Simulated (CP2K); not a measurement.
# PM6 run of C2H3N (acetonitrile)

Aim: the energy change on altering one bond length of C2H3N (acetonitrile) at PM6, from 2 runs. 

The calculation is run with CP2K 2026.2.

5 further runs of the same task are left out: 5 that didn't finish.

**What was measured.**

NIST CCCBDB quotes, for the gas: dipole moment 3.92 D.

How close the calculation comes is told below.

## Step 1: The molecule

The species is C2H3N (6 atoms), meant as a singlet with charge 0. As SMILES, `CC#N`. The shape is that of a PBE0-D4/def2-TZVP optimisation.

Bond lengths: C1–C2 1.449 Å, C2–N3 1.149 Å, C1–H4 1.091 Å, C1–H5 1.091 Å, C1–H6 1.091 Å. Angles: C1–C2–N3 180.0°, C2–C1–H4 110.1°, C2–C1–H5 110.1°, C2–C1–H6 110.1°, H4–C1–H5 108.8°, H4–C1–H6 108.8°, H5–C1–H6 108.8°.

## Step 2: The energy at PM6

The input, gas.inp:

```
&global
 project_name gas
 run_type ENERGY
 print_level MEDIUM
&end global

&force_eval
 method QS
 &dft
  charge 0
  multiplicity 1
  &qs
   method PM6
   eps_default 1.0E-10
   &se
    &coulomb
     cutoff [angstrom] 50
     rc_range [angstrom] 0
    &end coulomb
    &exchange
     cutoff [angstrom] 50
     rc_range [angstrom] 0
    &end exchange
   &end se
  &end qs
  &poisson
   periodic NONE
   poisson_solver ANALYTIC
  &end poisson
  &scf
   scf_guess ATOMIC
   eps_scf 1.0E-06
   max_scf 40
   &ot ON
    minimizer DIIS
    preconditioner FULL_ALL
   &end ot
   &outer_scf
    eps_scf 1.0E-06
    max_scf 10
   &end outer_scf
  &end scf
  ! extra output
  &print
   &moments
    periodic F
    reference COM
    max_moment 1
   &end moments
   &mo_cubes
    nlumo 1
    nhomo -1
    write_cube F
   &end mo_cubes
   &hirshfeld OFF
   &end hirshfeld
  &end print
 &end dft
 &subsys
  &cell
   abc [angstrom] 10.5 10.7 10.1
   periodic NONE
  &end cell
  &coord
   C     -0.280940     0.335300    -0.214270
   C      0.554920    -0.662210     0.423280
   N      1.217610    -1.453160     0.928690
   H      0.116120     0.582760    -1.199830
   H     -1.297020    -0.044950    -0.329220
   H     -0.310690     1.242250     0.391350
  &end coord
  &topology
   &center_coordinates
   &end center_coordinates
  &end topology
 &end subsys
&end force_eval
```

Command:

```sh
$ OMP_NUM_THREADS=1 cp2k.psmp -i gas.inp -o gas.out
```

What it wrote:

```text
CP2K| version string:                                       CP2K version 2026.2
[...]
 GLOBAL| Method name                                                        CP2K
[...]
 GLOBAL| Run type                                                         ENERGY
[...]
                             - Atoms:                                          6
[...]
                             - Spherical basis functions:                     15
[...]
 Number of electrons:                                                         16
[...]
     1 OT DIIS     0.15E+00    0.0     0.40129182       -13.6861768241 -1.37E+01
[...]
     5 OT DIIS     0.15E+00    0.0     0.00000039       -17.0769190910 -4.51E-11
  *** SCF run converged in     5 steps ***
  Core-core repulsion energy [eV]:                            720.14251293338054
  Core Hamiltonian energy [eV]:                              -740.04589746627983
  Two-electron integral energy [eV]:                         -889.56643187794339
  Electronic energy [eV]:                                   -1184.82911340525152
  Total energy [eV]:                                         -464.68660047187086
  Atomic reference energy [eV]:                               465.59467340370793
  Heat of formation [kcal/mol]:                                20.94066093860578
[...]
 SE_DIPOLE| Moment [Debye]          2.13518459      -2.54819875       1.62856222
 SE_DIPOLE| Derivative [a.u.]       0.00000000       0.00000000       0.00000000
 *** WARNING in qs_scf_post_se.F:140 :: Printing of MO cube files not ***
 *** implemented for Semi-Empirical method.                           ***
 ENERGY| Total FORCE_EVAL ( QS ) energy [hartree]            -17.076919090974844
[...]
```

Wall time 0.44 s (1 thread of Arm Neoverse V2, shared host).

## Step 3: The distorted shape at the same level

The input, molecule.inp:

```
&force_eval
  method QUICKSTEP
  &dft
    charge 0
    multiplicity 1
    ! Quickstep
    &qs
      method PM6
      eps_default 1.0E-10
      &se
        &coulomb
          cutoff [angstrom] 50
          rc_range [angstrom] 0
        &end coulomb
        &exchange
          cutoff [angstrom] 50
          rc_range [angstrom] 0
        &end exchange
      &end se
    &end qs
    &poisson
      periodic NONE
      poisson_solver ANALYTIC
    &end poisson
    ! self-consistent field
    &scf
      scf_guess ATOMIC
      eps_scf 1.0E-06
      max_scf 40
      &ot ON
        minimizer DIIS
        preconditioner FULL_ALL
      &end ot
      &outer_scf
        eps_scf 1.0E-06
        max_scf 10
      &end outer_scf
    &end scf
    ! extra output
    &print
      &moments
        periodic F
        reference COM
        max_moment 1
      &end moments
      &mo_cubes
        nlumo 1
        nhomo -1
        write_cube F
      &end mo_cubes
      &hirshfeld OFF
      &end hirshfeld
    &end print
  &end dft
  &subsys
    &cell
      abc [angstrom] 10.9 11.2 10.4
      periodic NONE
    &end cell
    &coord
      C     -0.698877     0.834063    -0.533050
      C      0.554920    -0.662210     0.423280
      N      1.217610    -1.453160     0.928690
      H     -0.301817     1.081523    -1.518610
      H     -1.714957     0.453813    -0.648000
      H     -0.728627     1.741013     0.072570
    &end coord
    &topology
      &center_coordinates
      &end center_coordinates
    &end topology
  &end subsys
&end force_eval
&global
  project molecule
  run_type ENERGY
  print_level MEDIUM
&end global
```

Command:

```sh
$ OMP_NUM_THREADS=1 cp2k.psmp molecule.inp > molecule.out
```

What it wrote:

```text
CP2K| version string:                                       CP2K version 2026.2
[...]
 GLOBAL| Method name                                                        CP2K
[...]
 GLOBAL| Run type                                                         ENERGY
[...]
                             - Atoms:                                          6
[...]
                             - Spherical basis functions:                     15
[...]
 Number of electrons:                                                         16
[...]
     1 OT DIIS     0.15E+00    0.0     0.39610636       -13.7082931077 -1.37E+01
[...]
     5 OT DIIS     0.15E+00    0.0     0.00000037       -16.9335819683 -4.23E-11
  *** SCF run converged in     5 steps ***
  Core-core repulsion energy [eV]:                            636.15739591603790
  Core Hamiltonian energy [eV]:                              -730.54286010880708
  Two-electron integral energy [eV]:                         -732.80146962565243
  Electronic energy [eV]:                                   -1096.94359492163335
  Total energy [eV]:                                         -460.78619900559539
  Atomic reference energy [eV]:                               465.59467340370793
  Heat of formation [kcal/mol]:                               110.88606264161766
[...]
 SE_DIPOLE| Moment [Debye]          2.90333756      -3.46491245       2.21446515
 SE_DIPOLE| Derivative [a.u.]       0.00000000       0.00000000       0.00000000
 *** WARNING in qs_scf_post_se.F:140 :: Printing of MO cube files not ***
 *** implemented for Semi-Empirical method.                           ***
 ENERGY| Total FORCE_EVAL ( QS ) energy [hartree]            -16.933581968289857
[...]
```

It took 0.44 s on 1 thread of Arm Neoverse V2, shared host.

## Step 4: What came out

At PM6:

| quantity | value |
| --- | --- |
| first shape: total energy | -17.07692 Eh |
| first shape: dipole moment | 3.70 D |
| first shape: heat of formation | 20.9 kcal/mol |
| distorted shape: total energy | -16.93358 Eh |
| distorted shape: dipole moment | 5.03 D |
| distorted shape: heat of formation | 110.9 kcal/mol |
| energy change with the C1–C2 bond stretched from 1.449 to 2.174 Å | 3.900 eV |

What this shows: With the C1–C2 bond stretched from 1.449 to 2.174 Å the energy rises by 3.90 eV (376 kJ/mol). The first shape isn't relaxed at this level, so the change isn't measured from a minimum. A restricted reference can't describe the breaking bond well at this length. The measured dipole moment is 3.92 D (NIST CCCBDB); the computed value is 0.22 D (6 %) too low.
